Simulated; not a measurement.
bcc Cs, treated with r²SCAN (plane waves, PAW).

Settings: plane-wave cutoff 600 eV, 16×16×16 k mesh, Fermi–Dirac smearing of 0.052 eV (narrowed automatically from the default 0.1 eV), scalar-relativistic PAW data made under PBE.

Computed at the level's own relaxed cell.

```
CELL_PARAMETERS angstrom
     -3.13643     3.13643     3.13643
      3.13643    -3.13643     3.13643
      3.13643     3.13643    -3.13643
ATOMIC_POSITIONS crystal
  Cs 0.00000 0.00000 0.00000
```

**Question.** Give the elastic tensor (Voigt notation, GPa, ions relaxed, in the Cartesian axes of the cell as printed).

**Answer.** 
```
    2.2     1.7     1.7     0.0     0.0     0.0
    1.7     2.2     1.7     0.0     0.0     0.0
    1.7     1.7     2.2     0.0     0.0     0.0
    0.0     0.0     0.0     1.2     0.0     0.0
    0.0     0.0     0.0     0.0     1.2     0.0
    0.0     0.0     0.0     0.0     0.0     1.2
```

Measured, for comparison: elastic constant C11 2.6 GPa, elastic constant C12 2.2 GPa, elastic constant C44 1.6 GPa (temperature not stated, no zero-point or thermal correction; as tabulated in arXiv:1601.06701). Computed less measured: elastic constant C11 -15 %, elastic constant C12 -23 %, elastic constant C44 -25 %.

Computed values are for the static lattice.

The program is a first-principles code.
